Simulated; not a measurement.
In DFT-r²SCAN with PAW potentials, BaTe in the rock salt structure (Fm-3m) relaxes to a = 7.063 Å. Ba has 6 nearest neighbours from 3.53 Å (octahedral); Te has 6 nearest neighbours from 3.53 Å (octahedral). Against the elements it lies at -2.12 eV/atom, with no fitted shifts.

The Kohn–Sham gap is 2.00 eV (indirect). The valence maximum lies at Γ and the conduction minimum at X (3 equivalent valleys). HSE06 on the same cell gives 2.35 eV. Gap from r²SCAN with spin–orbit coupling: 1.74 eV. The electron mass is 0.28, 0.28, 1.3 mₑ (principal values).

The bulk modulus is 30.6 GPa. The relaxed-ion elastic constants in GPa are C11 = 72.7, C12 = 9.6, C44 = 12.1. The elastic constants imply a Debye temperature near 178 K. Perturbation theory gives ε∞ = 5.31. Letting the ions move raises it to ε0 = 11.5. Born charges are Ba +2.53, Te -2.53 e. Without the LO–TO term the highest mode at Γ lies at 93 cm⁻¹. Bader charges are Ba +1.43, Te -1.43 e.

Measured, for comparison: gap (eV) 3.08 [optical gap; below room temperature; 113 K; as given in M J Lucero, T M Henderson, G E Scuseria, Journal of Physics Condensed Matter (2012), arXiv:1111.4515] against 2.00 (1.74 with spin–orbit coupling); HSE06 2.35; a (Å) 7.007 [room temperature; as given in M J Lucero, T M Henderson, G E Scuseria, Journal of Physics Condensed Matter (2012), arXiv:1111.4515] against 7.063. The calculation is for a static lattice.

The r²SCAN relaxation kept the symmetry of its start. The references are the lowest solids computed at this level, not always the standard phases. Spin–orbit coupling is left out wherever it is not named.

Potentials: the later of the program's two PAW sets.
